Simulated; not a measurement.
# B2SiH (quartet): one geometry, many settings at a displaced geometry (v2)

Aim: run B2SiH (quartet) at one geometry under a spread of methods and options, and see what each costs and gives.

Computed with an electronic-structure code, Gaussian basis. Level: the settings change from run to run.

19 further runs of the same task are left out: 5 that didn't finish, 14 set aside as unsound or not needed. Runs told in other sessions of the task aren't counted.

**1. What is computed**

The geometry is a PBE0/def2-TZVP stationary point (not a proven minimum) with its atoms shifted at random (size 0.100 Å).

4 atoms, charge 0, spin multiplicity 4.

Atoms are counted from 1 here; the program's logs count them from 0.

Bond lengths: B1–Si2 2.016 Å, B1–B3 1.709 Å, Si2–B3 1.948 Å, B3–H4 1.146 Å. Angles: Si2–B1–B3 62.4°, B1–Si2–B3 51.0°, B1–B3–Si2 66.5°, B1–B3–H4 131.8°, Si2–B3–H4 161.3°.

Coordinates:

```xyz
4

B     0.1102   -1.1002   -0.7678
Si   -0.0547    0.1615    0.7963
B     0.0220    0.5727   -1.1062
H     0.1051    1.1591   -2.0877
```

**2. NEVPT4(SD)(5,4)/6-31G**

Input file in.yaml:

```yaml
crystal:
  periodic: [false, false, false]
  atoms:
    - {symbol: B, position_ang: [0.110220, -1.100212, -0.767791]}
    - {symbol: Si, position_ang: [-0.054654, 0.161458, 0.796289]}
    - {symbol: B, position_ang: [0.021967, 0.572702, -1.106213]}
    - {symbol: H, position_ang: [0.105075, 1.159071, -2.087734]}
basis:
  gaussian: {orbitals: 6-31G, point_charges: [{charge: 0.50, position_ang: [3.100, 0.636, -0.808]}]}
magnetization: {spin_polarized: false, initial_magnetization: 3}
correlation: {method: fic_nevpt4_sd, electrons: outside_noble_gas, active_space: {window: {electrons: 5, orbitals: 4}, states: [{multiplicity: 4, weights: [1, 0.5, 1]}]}}
```

Launch:

```bash
> dft run in.yaml --threads 1 --pin off --events-out ev --progress --plain --max-ram 2393MiB
```

Standard output:

```text
Functional definition: HF
  name "HF"
  cite "Fock, Z. Phys. 61, 126 (1930) doi:10.1007/BF01340294"
  parent pbe
  exchange = exact_x
  correlation = 0
729 factors; integrals over basis functions are off by at most 1.1e-7 eV
mean field evaluation 1: about -9213.1112 eV, gradient 9.9e0 eV
mean field evaluation 2: about -9213.1141 eV, gradient 9.9e0 eV
mean field evaluation 4: about -9214.1920 eV, gradient 2.4e0 eV
mean field evaluation 8: about -9214.3556 eV, gradient 1.8e-1 eV
mean field evaluation 16: about -9211.5575 eV, gradient 5.8e0 eV
mean field -9214.35813221 eV, -338.6214156425 hartree, gradient 2.6e-6 eV, S^2 3.750000; 3 other end points of the search recorded, 0 dependent functions left out
reference -9214.35813221 eV, -338.6214156425 hartree; 14, 11 occupied and 19, 22 virtual orbitals, 729 factors
state -9214.22869259 eV, -338.6166588243 hartree
state -9213.59599392 eV, -338.5934075767 hartree
state -9212.00850243 eV, -338.5350683407 hartree
state -9214.22869259 eV, -338.6166588243 hartree; corrected -9218.66356151 eV, -338.7796372510 hartree
state -9213.59599392 eV, -338.5934075767 hartree; corrected -9218.30868872 eV, -338.7665959165 hartree
state -9212.00850243 eV, -338.5350683407 hartree; corrected -9216.26960008 eV, -338.6916607909 hartree
Total energy: -9217.63500238 eV, -338.7418384001 hartree
```

It took 1.1 s on 1 thread of Arm Neoverse V2, shared host.

From the report: 4 determinants; active occupations (of the averaged states) 1.40, 1.40, 1.20, 1.00.

**3. NEVPT2(3,5)/6-31G**

Input file in.yaml:

```yaml
crystal:
  periodic: [false, false, false]
  atoms:
    - {symbol: B, position_ang: [0.110220, -1.100212, -0.767791]}
    - {symbol: Si, position_ang: [-0.054654, 0.161458, 0.796289]}
    - {symbol: B, position_ang: [0.021967, 0.572702, -1.106213]}
    - {symbol: H, position_ang: [0.105075, 1.159071, -2.087734]}
basis:
  gaussian: {orbitals: 6-31G}
magnetization: {spin_polarized: false, initial_magnetization: 3}
correlation: {method: sc_nevpt2, electrons: outside_noble_gas, active_space: {window: {electrons: 3, orbitals: 5}}}
accuracy: high
scf: {lower_state_search: light}
output: {forces: true}
```

The command is unchanged.

Standard output (excerpt; [...] marks lines left out):

```text
Functional definition: HF
  name "HF"
  cite "Fock, Z. Phys. 61, 126 (1930) doi:10.1007/BF01340294"
  parent pbe
[...]
785 factors; integrals over basis functions are off by at most 3.7e-9 eV
[...]
mean field -9214.44471209 eV, -338.6245973944 hartree, gradient 2.7e-8 eV, S^2 3.750000; 4 other end points of the search recorded, 0 dependent functions left out
reference -9214.44471209 eV, -338.6245973944 hartree; 14, 11 occupied and 19, 22 virtual orbitals, 785 factors
state -9214.60904681 eV, -338.6306365840 hartree
state -9214.60904681 eV, -338.6306365840 hartree; corrected -9217.89123160 eV, -338.7512546503 hartree
[...]
Total energy: -9217.89123160 eV, -338.7512546503 hartree
Atom 0 at     0.110220    -1.100212    -0.767791 Å, force     0.070683    -1.118647    -0.186721 eV/Å
Atom 1 at    -0.054654     0.161458     0.796289 Å, force    -0.086787     0.181140     1.381606 eV/Å
Atom 2 at     0.021967     0.572702    -1.106213 Å, force    -0.046299     0.135669    -0.231041 eV/Å
Atom 3 at     0.105075     1.159071    -2.087734 Å, force     0.062403     0.801838    -0.963844 eV/Å
Dipole moment:    -0.023904     0.160243     0.015286 e Å
```

Run time: 2.1 s. Hardware: 1 thread of Arm Neoverse V2, shared host.

From the report: 10 determinants; active occupations 1.00, 0.99, 0.99, 0.01, 0.01.

**4. CCSD(T) on ROHF/cc-pVDZ**

Edit in.yaml of step 3 so:

```diff
@@ -8,6 +8,5 @@
 basis:
-  gaussian: {orbitals: 6-31G}
+  gaussian: {orbitals: cc-pVDZ}
 magnetization: {spin_polarized: false, initial_magnetization: 3}
-correlation: {method: sc_nevpt2, electrons: outside_noble_gas, active_space: {window: {electrons: 3, orbitals: 5}}}
-accuracy: high
+correlation: {method: ccsd_t, electrons: outside_noble_gas}
 scf: {lower_state_search: light}
```

Same command.

Standard output (excerpt; [...] marks lines left out):

```text
Functional definition: HF
  name "HF"
  cite "Fock, Z. Phys. 61, 126 (1930) doi:10.1007/BF01340294"
  parent pbe
[...]
493 factors; integrals over basis functions are off by at most 8.9e-4 eV
[...]
mean field -9216.22174564 eV, -338.6899021729 hartree, gradient 7.6e-6 eV, S^2 3.750000; 7 other end points of the search recorded, 0 dependent functions left out
[...]
determinant -9216.22174564 eV, -338.6899021729 hartree, with singles and doubles -9222.77461211 eV, -338.9307155738 hartree
determinant -9215.51726526 eV, -338.6640129964 hartree, with singles and doubles -9222.18550135 eV, -338.9090661529 hartree
determinant -9213.36670431 eV, -338.5849813393 hartree, with singles and doubles -9220.10073931 eV, -338.8324525608 hartree
7 core orbitals not correlated: weight in the atoms' cores, before any rotation towards them, 1.000 or more for the frozen orbitals, at most 0.000 for the correlated occupied ones
reference -9216.22174564 eV, -338.6899021729 hartree; 7, 4 occupied and 37, 40 virtual orbitals, 493 factors
second order -5.48383358 eV of doubles, -0.07108425 eV of singles
cycle   1  -6.55262487 eV  change    2.4e-4 eV  update   2.6e-3
[...]
cycle  16  -6.55405401 eV  change    2.2e-7 eV  update   3.4e-7
perturbative correction -0.33643146 eV, -0.0123636282 hartree
[...]
Total energy: -9223.11223112 eV, -338.9431228435 hartree
Atom 0 at     0.110220    -1.100212    -0.767791 Å, force     0.063479    -1.016144    -0.163575 eV/Å
Atom 1 at    -0.054654     0.161458     0.796289 Å, force    -0.068464     0.201195     0.860434 eV/Å
Atom 2 at     0.021967     0.572702    -1.106213 Å, force    -0.077261    -0.090863     0.616282 eV/Å
Atom 3 at     0.105075     1.159071    -2.087734 Å, force     0.082246     0.905812    -1.313140 eV/Å
Dipole moment:    -0.029805     0.209895     0.077612 e Å
```

Wall time 8 s (1 thread of Arm Neoverse V2, shared host).

From the report: correlation -6.8905 eV; T1 0.041; largest double amplitude 0.06.

**5. MP2 on ROHF/def2-SVP**

Edit in.yaml of step 4 so:

```diff
@@ -8,6 +8,5 @@
 basis:
-  gaussian: {orbitals: cc-pVDZ}
+  gaussian: {orbitals: def2-SVP}
 magnetization: {spin_polarized: false, initial_magnetization: 3}
-correlation: {method: ccsd_t, electrons: outside_noble_gas}
-scf: {lower_state_search: light}
+correlation: {method: mp2, electrons: outside_noble_gas}
 output: {forces: true}
```

The command is unchanged.

Standard output (excerpt; [...] marks lines left out):

```text
Functional definition: HF
  name "HF"
  cite "Fock, Z. Phys. 61, 126 (1930) doi:10.1007/BF01340294"
  parent pbe
[...]
508 factors; integrals over basis functions are off by at most 1.3e-3 eV
[...]
mean field -9212.43355872 eV, -338.5506888712 hartree, gradient 2.5e-6 eV, S^2 3.750000; 7 other end points of the search recorded, 0 dependent functions left out
[...]
7 core orbitals not correlated: weight in the atoms' cores, before any rotation towards them, 1.000 or more for the frozen orbitals, at most 0.000 for the correlated occupied ones
reference -9212.43355872 eV, -338.5506888712 hartree; 7, 4 occupied and 37, 40 virtual orbitals, 508 factors
second order -5.49917101 eV of doubles, -0.07129428 eV of singles
[...]
Total energy: -9218.00402401 eV, -338.7553996949 hartree
Atom 0 at     0.110220    -1.100212    -0.767791 Å, force    -0.011519    -0.369151     0.437710 eV/Å
Atom 1 at    -0.054654     0.161458     0.796289 Å, force     0.006491    -0.241501    -0.011590 eV/Å
Atom 2 at     0.021967     0.572702    -1.106213 Å, force    -0.066570    -0.263619     0.793274 eV/Å
Atom 3 at     0.105075     1.159071    -2.087734 Å, force     0.071598     0.874271    -1.219393 eV/Å
Dipole moment:    -0.028314     0.192101     0.044653 e Å
```

Run time: 2.1 s. Hardware: 1 thread of Arm Neoverse V2, shared host.

**6. BCCD on ROHF/cc-pVDZ**

Edit in.yaml of step 5 so:

```diff
@@ -8,5 +8,6 @@
 basis:
-  gaussian: {orbitals: def2-SVP}
+  gaussian: {orbitals: cc-pVDZ}
 magnetization: {spin_polarized: false, initial_magnetization: 3}
-correlation: {method: mp2, electrons: outside_noble_gas}
-output: {forces: true}
+correlation: {method: bccd, electrons: outside_noble_gas, diis_vectors: 4}
+accuracy: high
+scf: {lower_state_search: light}
```

Launched as before.

Standard output (excerpt; [...] marks lines left out):

```text
Functional definition: HF
  name "HF"
  cite "Fock, Z. Phys. 61, 126 (1930) doi:10.1007/BF01340294"
  parent pbe
[...]
1117 factors; integrals over basis functions are off by at most 3.5e-9 eV
[...]
mean field -9216.22177091 eV, -338.6899031013 hartree, gradient 2.9e-8 eV, S^2 3.750000; 7 other end points of the search recorded, 0 dependent functions left out
[...]
determinant -9216.22177091 eV, -338.6899031013 hartree, with singles and doubles -9222.77463755 eV, -338.9307165087 hartree
determinant -9215.51729492 eV, -338.6640140863 hartree, with singles and doubles -9222.18552760 eV, -338.9090671173 hartree
determinant -9213.36673150 eV, -338.5849823384 hartree, with singles and doubles -9220.10075011 eV, -338.8324529578 hartree
7 core orbitals not correlated: weight in the atoms' cores, before any rotation towards them, 1.000 or more for the frozen orbitals, at most 0.000 for the correlated occupied ones
reference -9216.22177091 eV, -338.6899031013 hartree; 7, 4 occupied and 37, 40 virtual orbitals, 1117 factors
second order -5.48385060 eV of doubles, -0.07108427 eV of singles
cycle   1  -6.54911166 eV  change    3.8e-3 eV  update   1.7e-2
[...]
cycle  49  -6.54425944 eV  change  -2.2e-10 eV  update   1.2e-9
Total energy: -9222.76603035 eV, -338.9304001998 hartree
```

Wall time 13 s (1 thread of Arm Neoverse V2, shared host); peak memory 0.26 GiB.

From the report: correlation -6.5443 eV; largest double amplitude 0.07.

**7. CCSD on UHF/def2-SVP**

Input file in.yaml:

```yaml
crystal:
  periodic: [false, false, false]
  atoms:
    - {symbol: B, position_ang: [0.110220, -1.100212, -0.767791]}
    - {symbol: Si, position_ang: [-0.054654, 0.161458, 0.796289]}
    - {symbol: B, position_ang: [0.021967, 0.572702, -1.106213]}
    - {symbol: H, position_ang: [0.105075, 1.159071, -2.087734]}
basis:
  gaussian: {orbitals: def2-SVP}
magnetization: {spin_polarized: true, initial_magnetization: 3}
correlation: {method: ccsd, electrons: outside_noble_gas, diis_vectors: 1}
accuracy: high
scf: {lower_state_search: off}
```

Launched as before.

Standard output (excerpt; [...] marks lines left out):

```text
Functional definition: HF
  name "HF"
  cite "Fock, Z. Phys. 61, 126 (1930) doi:10.1007/BF01340294"
  parent pbe
[...]
1076 factors; integrals over basis functions are off by at most 3.8e-9 eV
[...]
mean field -9212.58493286 eV, -338.5562517681 hartree, gradient 2.6e-8 eV, S^2 3.787137; 0 other end points of the search recorded, 0 dependent functions left out
7 core orbitals not correlated: weight in the atoms' cores, before any rotation towards them, 1.000 or more for the frozen orbitals, at most 0.000 for the correlated occupied ones
reference -9212.58493286 eV, -338.5562517681 hartree; 7, 4 occupied and 37, 40 virtual orbitals, 1076 factors
second order -5.38505364 eV of doubles, -0.00000000 eV of singles
cycle   1  -6.01809539 eV  change   -6.3e-1 eV  update   8.7e-2
[...]
cycle  66  -6.40003705 eV  change  -2.9e-11 eV  update   1.3e-9
Total energy: -9218.98496991 eV, -338.7914487917 hartree
Checks for a lower state left out: stability, starts, cluster_reference, orbital_swaps, neighbouring_geometries, increment
```

It took 6 s on 1 thread of Arm Neoverse V2, shared host.

From the report: ⟨S²⟩ of the determinant 3.787 (pure quartet: 3.75); correlation -6.4000 eV; T1 0.035; largest double amplitude 0.07.

**8. The runs in one table**

Where basis and cores are those of an earlier UCCSDT(Q)/cc-pVDZ run (-9223.1950 eV), and the records show the same count of frozen orbitals and kind of state, the miss against it is given; a blank cell means that this couldn't be shown.

```
                                                                level         correlated  functions  energy (eV)  from UCCSDT(Q) (meV)   time
NEVPT4(SD)(5,4)/6-31G (mean of several states, beside a point charge)  outside noble gas         33   -9217.6350                        1.1 s
                                                    NEVPT2(3,5)/6-31G  outside noble gas         33   -9217.8912                        2.1 s
                                              CCSD(T) on ROHF/cc-pVDZ  outside noble gas         51   -9223.1122                  82.8    8 s
                                                 MP2 on ROHF/def2-SVP  outside noble gas         51   -9218.0040                        2.1 s
                                                 BCCD on ROHF/cc-pVDZ  outside noble gas         51   -9222.7660                 429.0   13 s
                                                 CCSD on UHF/def2-SVP  outside noble gas         51   -9218.9850                          6 s
```

**9. What came out**

```
quantity                                                                         value
    runs                                                                             6
quickest  NEVPT4(SD)(5,4)/6-31G (mean of several states, beside a point charge), 1.1 s
 slowest                                                    BCCD on ROHF/cc-pVDZ, 13 s
```

Total energies in different bases, with other cores or another treatment of relativity can't be set against each other. BCCD on ROHF/cc-pVDZ took 11 times as long as NEVPT4(SD)(5,4)/6-31G (mean of several states, beside a point charge); the jobs differ in more than the method. Among the correlated runs with a miss given, it spans +83 to +429 meV.
